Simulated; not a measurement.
Zinc-blende CuCl: properties by level of theory

Reference values: lattice constant a 5.409 Å (measured, low temperature, extrapolated to low temperature; as tabulated in arXiv:1206.3780); bulk modulus 38.1 GPa (measured, temperature not stated, not corrected to a static lattice; as tabulated in Gopakumar et al. (2017), arXiv:1612.07068); cohesive energy 3.1 ± 0.03 eV/atom (worked out here from tabulated enthalpies at 298 K, copied from a table, unchecked, brought to a static lattice with a Debye model, atoms in their spin–orbit ground levels; inputs from the CRC Handbook); band gap 3.39 eV (measured, 2 K, zero-point motion not removed; as tabulated in arXiv:1206.3780).

```
level (code)            lattice constant a (Å)  bulk modulus B0 (GPa)  cohesive energy (eV/atom)  band gap (eV)
----------------------  ----------------------  ---------------------  -------------------------  -------------
PBEsol                          5.290                   62.8                          …           0.42
PBEsol-D3(BJ)                   5.231                      …                          …              …
Hartree–Fock                    5.874                   25.0                          …              …
```

**Question.** What belongs in the gaps?

**Answer.** 
- PBEsol, cohesive energy (eV/atom): 3.25
- PBEsol-D3(BJ), bulk modulus B0 (GPa): 69.7
- PBEsol-D3(BJ), cohesive energy (eV/atom): 3.51
- PBEsol-D3(BJ), band gap (eV): 0.63
- Hartree–Fock, cohesive energy (eV/atom): 2.10
- Hartree–Fock, band gap (eV): 11.06

Differences from the reference values (errors of the level alone only where the reference is corrected to a static lattice):

```tsv
level	lattice constant a (%)	bulk modulus (%)	cohesive energy (eV/atom)	band gap (eV)
PBEsol	-2.20	+65	+0.15	-2.97
PBEsol-D3(BJ)	-3.29	+83	+0.41	-2.76
Hartree–Fock	+8.60	-34	-1.00	+7.67
```

Nearest: lattice constant a, not ranked (one source); bulk modulus, not ranked (reference at room or unstated temperature); cohesive energy, not ranked (one source); band gap, PBEsol-D3(BJ) or PBEsol.

Computed values are for a static lattice.  Band gaps are at the measured cell, but PBEsol-D3(BJ)'s is at the level's own relaxed cell. D3 leaves the bands of a fixed cell unchanged, so its gap differs from PBEsol's only through the smaller cell. Cutoffs and k meshes differ between the levels. The program's density-functional and Hartree–Fock values are scalar-relativistic unless marked +SOC, with PAW data made under PBE.

Caveats: Hartree–Fock's relaxed cell is over a tenth larger in volume than the measured one, an overestimate by the level itself. The program's density-functional and Hartree–Fock values are scalar-relativistic unless marked +SOC, with PAW data made under PBE.

Differences are worked out from the printed values.

Free atoms are spin-polarised, in the lowest state found; at levels without +SOC their spin–orbit coupling is left out.

Computed values are for the static lattice.
